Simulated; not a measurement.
fcc Ag, treated with PBE (plane waves, PAW).

Numerical settings: plane-wave cutoff 520 eV, 28×28×28 k mesh, Fermi–Dirac smearing of a width set by the program, no spin polarisation, scalar-relativistic PAW data made under PBE.

Computed at the level's own relaxed cell.

```
Ag
1.0
    0.00000     2.07381     2.07381
    2.07381     0.00000     2.07381
    2.07381     2.07381     0.00000
Ag
1
Direct
  0.00000   0.00000   0.00000
```

Q: Give the elastic tensor (Voigt notation, GPa, ions relaxed, in the Cartesian axes of the cell as printed).

A: 
```
  111.1    81.0    81.0     0.0     0.0     0.0
   81.0   111.1    81.0     0.0     0.0     0.0
   81.0    81.0   111.1     0.0     0.0     0.0
    0.0     0.0     0.0    42.2     0.0     0.0
    0.0     0.0     0.0     0.0    42.2     0.0
    0.0     0.0     0.0     0.0     0.0    42.2
```

Measured, for comparison: elastic constant C11 131 GPa, elastic constant C12 97.3 GPa, elastic constant C44 51.1 GPa (0 K, low-temperature values given for 0 K; zero-point effects included; as tabulated in Li et al. (2021), arXiv:2102.01972). Computed (rounded) less measured: elastic constant C11 -15 %, elastic constant C12 -17 %, elastic constant C44 -17 %.
